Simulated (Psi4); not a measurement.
# C4H8 (cis-2-butene): TPSS/6-31G(d) (spherical functions)

Aim: the vertical ionisation energy of C4H8 (cis-2-butene) at TPSS/6-31G* (spherical functions), from 2 runs. 

The results are computed with Psi4 1.11.

2 further runs of the same task are left out: 2 set aside as unsound or not needed. Runs told in other sessions of the task aren't counted.

**What was measured.**

From NIST CCCBDB, for the gas: dipole moment 0.26 D.

The runs below are set against these values where they give the same quantity.

### 1 The system as given

C4H8: 12 atoms, total charge 0, spin state singlet. SMILES: `C/C=C\C`. The shape is that of a PBE0-D4/def2-TZVP optimisation.

Bond lengths: C1–C2 1.491 Å, C2–C3 1.330 Å, C3–C4 1.491 Å, C1–H5 1.095 Å, C1–H6 1.095 Å, C1–H7 1.090 Å, C2–H8 1.088 Å, C3–H9 1.088 Å, C4–H10 1.095 Å, C4–H11 1.090 Å, C4–H12 1.095 Å. Some angles: C1–C2–C3 127.6°, C2–C3–C4 127.6°, C1–C2–H8 115.2°, C3–C2–H8 117.2°, C2–C1–H5 110.7°, C2–C1–H6 110.7°, C2–C1–H7 112.9°, C2–C3–H9 117.2°, C4–C3–H9 115.2°, C3–C4–H10 110.7°.

### 2 The energy at TPSS/6-31G(d) (spherical functions)

Contents of c4h8.xyz:

```xyz
12
C4H8
C     -1.021990     1.259800    -0.102080
C     -0.674530     0.097590     0.764880
C      0.275700    -0.810920     0.562050
C      1.227960    -0.891580    -0.582400
H     -2.064420     1.199680    -0.431230
H     -0.924520     2.199130     0.451770
H     -0.394570     1.329310    -0.990670
H     -1.277230    -0.006670     1.664540
H      0.382190    -1.593540     1.310170
H      1.119850    -1.844880    -1.109860
H      1.088360    -0.090460    -1.308280
H      2.263210    -0.847470    -0.228900
```

Contents of run_ase.py:

```python
import numpy as np
from ase.calculators.psi4 import Psi4
from ase.io import read

a = read('c4h8.xyz')
calc = Psi4(atoms=a, method='tpss', basis='6-31G*', memory='2200MB', num_threads=1, charge=0, multiplicity=1, label='psi4-calc')
calc.psi4.set_options({'puream': True, 'e_convergence': 1e-09, 'd_convergence': 1e-08, 'scf_type': 'pk', 'dft_radial_points': 99, 'dft_spherical_points': 590})
a.calc = calc

print(f'energy: {a.get_potential_energy():.6f} eV')
```

On the command line:

```bash
$ python run_ase.py
```

psi4-calc.dat:

```text
=> Loading Basis Set <=

    Name: 6-31G*
    Role: ORBITAL
    Keyword: BASIS

         ---------------------------------------------------------
                                   SCF
                              RKS Reference
                        1 Threads,   2098 MiB Core
         ---------------------------------------------------------

  ==> Geometry <==

    Molecular point group: c1
    Full point group: C1

    Geometry (in Angstrom), charge = 0, multiplicity = 1:

       Center              X                  Y                   Z               Mass
    ------------   -----------------  -----------------  -----------------  -----------------
         C           -0.984176185152     1.327465780109    -0.228044773259    12.000000000000
         C           -0.636716185152     0.165255780109     0.638915226741    12.000000000000
         C            0.313513814848    -0.743254219891     0.436085226741    12.000000000000
         C            1.265773814848    -0.823914219891    -0.708364773259    12.000000000000
         H           -2.026606185152     1.267345780109    -0.557194773259     1.007825032230
         H           -0.886706185152     2.266795780109     0.325805226741     1.007825032230
         H           -0.356756185152     1.396975780109    -1.116634773259     1.007825032230
         H           -1.239416185152     0.060995780109     1.538575226741     1.007825032230
         H            0.420003814848    -1.525874219891     1.184205226741     1.007825032230
         H            1.157663814848    -1.777214219891    -1.235824773259     1.007825032230
         H            1.126173814848    -0.022794219891    -1.434244773259     1.007825032230
         H            2.301023814848    -0.779804219891    -0.354864773259     1.007825032230

  Running in c1 symmetry.

  Rotational constants: A =      0.54801  B =      0.17169  C =      0.13734 [cm^-1]
  Rotational constants: A =  16428.78925  B =   5147.17310  C =   4117.36834 [MHz]
  Nuclear repulsion =  117.996749127981772

  Charge       = 0
  Multiplicity = 1
  Electrons    = 32
  Nalpha       = 16
  Nbeta        = 16

  ==> Algorithm <==

  SCF Algorithm Type is PK.
  DIIS enabled.
  MOM disabled.
  Fractional occupation disabled.
  Guess Type is SAD.
  Energy threshold   = 1.00e-09
  Density threshold  = 1.00e-08
  Integral threshold = 1.00e-12

  ==> Primary Basis <==

  Basis Set: 6-31G*
    Blend: 6-31G*
    Number of shells: 40
    Number of basis functions: 72
    Number of Cartesian functions: 76
    Spherical Harmonics?: true
    Max angular momentum: 2

  ==> DFT Potential <==

   => LibXC <=

    Version 7.1.2

   => Composite Functional: TPSS <=

    TPSS Meta-GGA XC Functional

    Deriv               =              1
    GGA                 =           TRUE
    Meta                =           TRUE

    Exchange Hybrid     =          FALSE
    MP2 Hybrid          =          FALSE

   => Exchange Functionals <=

    1.0000   XC_MGGA_X_TPSS

   => Correlation Functionals <=

    1.0000   XC_MGGA_C_TPSS

   => LibXC Density Thresholds  <==

    XC_MGGA_C_TPSS:  1.00E-15
    XC_MGGA_X_TPSS:  1.00E-15

   => Molecular Quadrature <=

    Radial Scheme          =       TREUTLER
    Pruning Scheme         =           NONE
    Nuclear Scheme         =       TREUTLER

    Blocking Scheme        =         OCTREE
    BS radius alpha        =              1
    Pruning alpha          =              1
    Radial Points          =             99
    Spherical Points       =            590
    Total Points           =         655363
    Total Blocks           =           4656
    Max Points             =            256
    Max Functions          =             72
    Weights Tolerance      =       1.00E-15

  ==> Integral Setup <==

  Using in-core PK algorithm.
   Calculation information:
      Number of atoms:                  12
      Number of AO shells:              40
      Number of primitives:             92
      Number of atomic orbitals:        76
      Number of basis functions:        72

      Integral cutoff                 1.00e-12
      Number of threads:                 1

  Performing in-core PK
  Using 6909012 doubles for integral storage.
  We computed 324461 shell quartets total.
  Whereas there are 336610 unique shell quartets.

  ==> DiskJK: Disk-Based J/K Matrices <==

    J tasked:                  Yes
    K tasked:                   No
    wK tasked:                  No
    Memory [MiB]:              205
    Schwarz Cutoff:          1E-12

  Cached 33.3% of DFT collocation blocks in 0.972 [GiB].

  Minimum eigenvalue in the overlap matrix is 3.3424303480E-03.
  Reciprocal condition number of the overlap matrix is 6.5534356486E-04.
    Using symmetric orthogonalization.

  ==> Pre-Iterations <==

  SCF Guess: Superposition of Atomic Densities via on-the-fly atomic UHF (no occupation information).

   -------------------------
    Irrep   Nso     Nmo
   -------------------------
     A         72      72
   -------------------------
    Total      72      72
   -------------------------

  ==> Iterations <==

                        Total Energy        Delta E     RMS |[F,P]|

   @RKS iter SAD:  -156.61021084498014   -1.56610e+02   0.00000e+00
   @RKS iter   1:  -156.81866348810129   -2.08453e-01   1.20763e-02 DIIS/ADIIS
   @RKS iter   2:  -156.54400177527779    2.74662e-01   1.50727e-02 DIIS/ADIIS
   @RKS iter   3:  -157.24487623179388   -7.00874e-01   7.48290e-04 DIIS/ADIIS
   @RKS iter   4:  -157.24612020939460   -1.24398e-03   3.14316e-04 DIIS/ADIIS
   @RKS iter   5:  -157.24634965925375   -2.29450e-04   1.20852e-04 DIIS/ADIIS
   @RKS iter   6:  -157.24638745371951   -3.77945e-05   1.08416e-05 DIIS
   @RKS iter   7:  -157.24638782176831   -3.68049e-07   2.62259e-06 DIIS
   @RKS iter   8:  -157.24638784281115   -2.10428e-08   2.25371e-07 DIIS
   @RKS iter   9:  -157.24638784265170    1.59446e-10   3.25177e-07 DIIS
   @RKS iter  10:  -157.24638784295774   -3.06045e-10   2.43068e-08 DIIS
   @RKS iter  11:  -157.24638784295993   -2.18847e-12   1.13697e-09 DIIS
  Energy and wave function converged.

  ==> Post-Iterations <==

   Electrons on quadrature grid:
      Ntotal   =   32.0000021149 ; deviation = 2.115e-06

    Orbital Energies [Eh]
    ---------------------

    Doubly Occupied:

       1A     -9.982620     2A     -9.982601     3A     -9.981382
       4A     -9.980766     5A     -0.732065     6A     -0.664523
       7A     -0.597486     8A     -0.475040     9A     -0.429444
      10A     -0.372605    11A     -0.365708    12A     -0.358367
      13A     -0.341082    14A     -0.316217    15A     -0.288732
      16A     -0.203288

    Virtual:

      17A      0.013510    18A      0.093258    19A      0.105978
      20A      0.132721    21A      0.154491    22A      0.164615
      23A      0.176082    24A      0.178795    25A      0.208348
      26A      0.210136    27A      0.300929    28A      0.445832
      29A      0.481163    30A      0.494392    31A      0.505917
      32A      0.582963    33A      0.608196    34A      0.608854
      35A      0.642700    36A      0.664545    37A      0.669168
      38A      0.732364    39A      0.770321    40A      0.793608
      41A      0.850865    42A      0.880512    43A      0.883715
      44A      0.889441    45A      0.916904    46A      0.925664
      47A      0.958775    48A      0.998306    49A      1.129144
      50A      1.237697    51A      1.263099    52A      1.327777
      53A      1.491835    54A      1.501864    55A      1.531197
      56A      1.728140    57A      1.773263    58A      1.848712
      59A      1.946354    60A      1.991658    61A      2.033799
      62A      2.051029    63A      2.101182    64A      2.287303
      65A      2.293026    66A      2.331211    67A      2.419303
      68A      2.480343    69A      2.490878    70A      2.517413
      71A      2.803362    72A      2.999002

    Final Occupation by Irrep:
              A
    DOCC [    16 ]
    NA   [    16 ]
    NB   [    16 ]

  @RKS Final Energy:  -157.24638784295993

   => Energetics <=

    Nuclear Repulsion Energy =            117.9967491279817722
    One-Electron Energy =                -443.3398705979222996
    Two-Electron Energy =                 192.8563121848033575
    DFT Exchange-Correlation Energy =     -24.7595785578227883
    Empirical Dispersion Energy =           0.0000000000000000
    VV10 Nonlocal Energy =                  0.0000000000000000
    Total Energy =                       -157.2463878429599333

Computation Completed

Properties will be evaluated at   0.000000,   0.000000,   0.000000 [a0]

Properties computed using the SCF density matrix

 Multipole Moments:

 ------------------------------------------------------------------------------------
     Multipole            Electronic (a.u.)      Nuclear  (a.u.)        Total (a.u.)
 ------------------------------------------------------------------------------------

 L = 1.  Multiply by 2.5417464519 to convert [e a0] to [Debye]
 Dipole X            :         -0.4468842            0.4644041            0.0175200
 Dipole Y            :         -0.7994622            0.8309975            0.0315353
 Dipole Z            :          1.4878163           -1.5469917           -0.0591754
 Magnitude           :                                                    0.0693048

 ------------------------------------------------------------------------------------

	total time  =         69 seconds =       1.15 minutes
```

The script printed:

```text
energy: -4278.892161 eV
```

Run time: 72 s. Hardware: 1 thread of Intel Xeon Platinum 8259CL at 2.50GHz (Skylake/Cascade Lake), shared host; peak memory 1.3 GiB.

[end of part 1 of 2]
